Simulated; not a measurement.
# SiN2H+ (triplet): trial inputs and their diagnosis

2 inputs are run for SiN2H+ (triplet) as typed; the log has to tell whether the result can be used and what must change.

Program: an electronic-structure code, Gaussian basis. Level of theory: the settings change from run to run. These are calculated values, not measurements.

25 further runs of the same task are left out: 5 for a known fault of the program, 8 that didn't finish, 12 set aside as unsound or not needed. Runs told in other sessions of the task aren't counted.

## (1) What is computed

The geometry is a PBE0/def2-TZVP stationary point (not a proven minimum) of the parent state, kept for this charge and spin.

4 atoms, charge 1, spin multiplicity 3.

Atoms are counted from 1 here; the program's logs count them from 0.

Bond lengths: N1–Si2 1.595 Å, N1–H4 1.005 Å, Si2–N3 1.809 Å. Angles: Si2–N1–H4 144.7°, N1–Si2–N3 105.3°.

Coordinates:

```xyz
4

N     0.00000   -0.48497    1.25408
Si    0.00000    0.52424    0.01875
N     0.00000   -0.52637   -1.45410
H     0.00000   -0.55352    2.25705
```

## (2) Try 1

Contents of in.yaml:

```yaml
crystal:
  periodic: [false, false, false]
  atoms:
    - {symbol: N, position_ang: [0.000000, -0.484969, 1.254083]}
    - {symbol: Si, position_ang: [0.000000, 0.524235, 0.018749]}
    - {symbol: N, position_ang: [0.000000, -0.526367, -1.454098]}
    - {symbol: H, position_ang: [0.000000, -0.553520, 2.257049]}
basis:
  gaussian: {orbitals: 6-31G}
total_charge: 1
magnetization: {spin_polarized: false, initial_magnetization: 2}
correlation: {active_space: {ras: {orbitals: [6, 2, 18], electrons: 34, max_holes: 2, max_particles: 2}, fixed_orbitals: true}}
```

On the command line:

```
> dft run in.yaml --threads 1 --pin off --events-out ev --progress --plain --max-ram 2393MiB
```

The log of the run:

```text
Functional definition: HF
  name "HF"
  cite "Fock, Z. Phys. 61, 126 (1930) doi:10.1007/BF01340294"
  parent pbe
  exchange = exact_x
  correlation = 0
436 factors; integrals over basis functions are off by at most 2.6e-4 eV
mean field evaluation 1: about -10816.4647 eV, gradient 5.5e1 eV
mean field evaluation 2: about -10816.5283 eV, gradient 5.5e1 eV
mean field evaluation 4: about -10819.7141 eV, gradient 3.2e1 eV
mean field evaluation 8: about -10825.6719 eV, gradient 1.7e0 eV
mean field evaluation 16: about -10825.7343 eV, gradient 6.2e-3 eV
mean field evaluation 32: about -10823.4775 eV, gradient 7.7e-2 eV
mean field evaluation 64: about -10816.7683 eV, gradient 2.3e1 eV
mean field evaluation 96: about -10822.0922 eV, gradient 1.2e1 eV
mean field evaluation 128: about -10816.6375 eV, gradient 2.2e1 eV
mean field evaluation 160: about -10823.8822 eV, gradient 1.0e0 eV
mean field evaluation 192: about -10825.7120 eV, gradient 9.5e-1 eV
mean field -10825.73432942 eV, -397.8383986597 hartree, gradient 2.7e-6 eV, S^2 2.000000; 10 other end points of the search recorded, 0 dependent functions left out
reference -10825.73432942 eV, -397.8383986597 hartree; 15, 13 occupied and 18, 20 virtual orbitals, 436 factors
Error: 34 electrons in 26 orbitals form no window around the highest filled level of the reference
```

It took 1.2 s on 1 thread of Arm Neoverse V1, shared host.

Diagnosis: The run stopped with an error. The electron count of the restricted space is wrong. To mend it, count the correlated electrons again.

## (3) Try 2

Contents of in.yaml:

```yaml
crystal:
  periodic: [false, false, false]
  atoms:
    - {symbol: N, position_ang: [0.000000, -0.484969, 1.254083]}
    - {symbol: Si, position_ang: [0.000000, 0.524235, 0.018749]}
    - {symbol: N, position_ang: [0.000000, -0.526367, -1.454098]}
    - {symbol: H, position_ang: [0.000000, -0.553520, 2.257049]}
basis:
  gaussian: {orbitals: def2-SVP}
total_charge: 1
magnetization: {spin_polarized: false, initial_magnetization: 2}
correlation: {active_space: {ras: {orbitals: [6, 2, 36], electrons: 34, max_holes: 2, max_particles: 2}, fixed_orbitals: true}}
```

Same command.

The log of the run:

```text
Functional definition: HF
  name "HF"
  cite "Fock, Z. Phys. 61, 126 (1930) doi:10.1007/BF01340294"
  parent pbe
  exchange = exact_x
  correlation = 0
501 factors; integrals over basis functions are off by at most 7.2e-4 eV
mean field evaluation 1: about -10814.2966 eV, gradient 5.6e1 eV
mean field evaluation 2: about -10814.2973 eV, gradient 5.6e1 eV
mean field evaluation 4: about -10813.5116 eV, gradient 4.1e1 eV
mean field evaluation 8: about -10823.1649 eV, gradient 2.6e0 eV
mean field evaluation 16: about -10823.2304 eV, gradient 8.7e-7 eV
mean field evaluation 32: about -10821.7115 eV, gradient 2.1e0 eV
mean field evaluation 64: about -10820.8762 eV, gradient 8.1e-1 eV
mean field evaluation 96: about -10818.6402 eV, gradient 7.3e0 eV
mean field evaluation 128: about -10822.8838 eV, gradient 4.0e0 eV
mean field -10823.23040296 eV, -397.7463810597 hartree, gradient 2.4e-6 eV, S^2 2.000000; 11 other end points of the search recorded, 0 dependent functions left out
reference -10823.23040296 eV, -397.7463810597 hartree; 15, 13 occupied and 36, 38 virtual orbitals, 501 factors
Error: 34 electrons in 44 orbitals form no window around the highest filled level of the reference
```

Wall time 2.5 s (1 thread of Arm Neoverse V1, shared host).

**Diagnosis.** The run stopped with an error. The electron count of the restricted space is wrong. Cure: count the correlated electrons again.

## (4) How the runs ended

| try | level | ended | cause | time |
| --- | --- | --- | --- | --- |
| 1 | CISD/6-31G | stopped by an error | the electron count of the restricted space is wrong | 1.2 s |
| 2 | CISD/def2-SVP | stopped by an error | the electron count of the restricted space is wrong | 2.5 s |

2 stopped by an error.
